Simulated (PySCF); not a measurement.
# 1-Buten-3-yne: geometry, NMR shifts, spin-spin couplings, electronic excitations and core binding energies

What NMR shifts, spin-spin couplings, electronic excitations and core binding energies should 1-Buten-3-yne (`C#CC=C`) show?

The runs use PySCF 2.14.0, with density-fitted response routines of our own; the level of theory stands in each step. All values are computed, except where a source is named. Atoms are numbered from 0 throughout.

**1. The molecule as given**

8 atoms, charge 0, multiplicity 1; geometry from: MMFF94s.

Bonds of the start (Å): C0–C1 1.20, C1–C2 1.42, C2–C3 1.34, C0–H4 1.07, C2–H5 1.09, C3–H6 1.09, C3–H7 1.08.

**2. Optimising the geometry at PBE0-D3(BJ)/def2-SVP**

Job settings and geometry (Å):

```
{"job": {"xc": "PBE0", "basis": "def2-SVP", "d3": "d3bj", "grid": 1, "kind": "geom"}, "charge": 0, "multiplicity": 1}
C      0.820576     0.395072     1.911228
C      0.141081     0.226053     0.936267
C     -0.666656     0.027507    -0.213822
C     -0.139447    -0.355585    -1.381168
H      1.424729     0.544650     2.775466
H     -1.735689     0.195539    -0.124261
H      0.925945    -0.530154    -1.497025
H     -0.770539    -0.503083    -2.251204
```

**Question.** This job is followed by: GIAO PBE0/pcSseg-1 NMR shielding, non-relativistic, gas phase; B3LYP/pcJ-1 indirect spin-spin coupling, non-relativistic, gas phase; TDDFT CAM-B3LYP/def2-SVPD, vertical, gas phase, core orbitals frozen in the response; GIAO wB97X-D/pcSseg-2 NMR shielding, non-relativistic, gas phase; delta-SCF UKS SCAN, pcX-2 on the ionised atom, pcseg-1 elsewhere, spin-free X2C. What will the session give for the following? point group; rotational constants (main isotopes); 13C shifts against TMS (PBE0/pcSseg-1); 1H shifts against TMS (PBE0/pcSseg-1); largest coupling of the table (B3LYP/pcJ-1); lowest singlet (CAM-B3LYP/def2-SVPD); brightest single state of those computed; lowest triplet; vertical ionisation energy (ΔSCF); C1s binding energies, SCAN/pcX-2 (standing for 1 of 4 atoms); range of the shift of C2.

The runs gave:

| quantity | value |
| --- | --- |
| point group | Cs |
| rotational constants (main isotopes) | 50.80, 4.71, 4.31 GHz |
| 13C shifts against TMS (PBE0/pcSseg-1) | 139.3, 125.3, 89.3, 84.8 ppm |
| 1H shifts against TMS (PBE0/pcSseg-1) | 6.07, 5.90, 5.87, 3.14 ppm |
| largest coupling of the table (B3LYP/pcJ-1) | 1J(C,H) C0–H4, 276.1 Hz |
| lowest singlet (CAM-B3LYP/def2-SVPD) | 5.41 eV (229 nm), f = 0.000 |
| brightest single state of those computed | state 5, 7.61 eV, f = 0.439 |
| lowest triplet | 3.41 eV |
| vertical ionisation energy (ΔSCF) | 9.44 eV |
| C1s binding energies, SCAN/pcX-2 (standing for 1 of 4 atoms) | C3 290.49 eV |
| range of the shift of C2 | 125.3 to 130.4 ppm |

Over 5 steps the energy fell by 0.026 eV; of the close pairs, C0–C1 changed most, 1.200 to 1.214 Å. No frequency check was run at this level, so the end point may be a saddle. The most deshielded carbon is C3 (terminal =CH2 carbon), at 139.3 ppm: the olefinic region. At PBE0/pcSseg-1: Shielding is most anisotropic at C1 (span 300 ppm, paramagnetic term -157 ppm). Of the pairs tabulated at B3LYP/pcJ-1, C0–H4 couples most strongly (276.1 Hz; Fermi contact 276.3 Hz). The one measured coupling, C0–H4, differs from the computed size by 24.4 Hz; vibrational averaging and surroundings are not included. The lowest singlet, at 5.41 eV, is HOMO−1→LUMO 0.94 and is dark; of the 10 states computed, the strongest absorption comes from state 5 at 7.61 eV. The lowest triplet lies 2.00 eV below the lowest singlet (triplets in Tamm-Dancoff, singlets in full TDDFT). The orbital energy would give 8.45 eV for ionisation, ΔSCF gives 9.44 eV. The dipole moment, 0.41 D, compares with 0.22 D measured. In ppm, C2 moves most: its shift spreads over 5.1 ppm, from 125.3 (PBE0/pcSseg-1) to 130.4 (wB97X-D/pcSseg-2).

**Sources of the measured values.**

From NIST CCCBDB Release 22 (SRD 101), experimental dipoles, for the gas: dipole moment 0.224 D.

Timing: 6 timed runs behind this (inputs of 8 atoms) took 3.8 to 21 s of wall time each (median 13 s), on one thread (processor not recorded). For example: PBE0/pcSseg-1 NMR shielding, 3.8 s; PBE0-D3(BJ)/def2-SVP geometry optimisation, 8.9 s; B3LYP/pcJ-1 indirect spin-spin coupling, 12 s; wB97X-D/pcSseg-2 NMR shielding, 14 s; TDDFT CAM-B3LYP/def2-SVPD, 21 s. Each time covers all that its run computed.
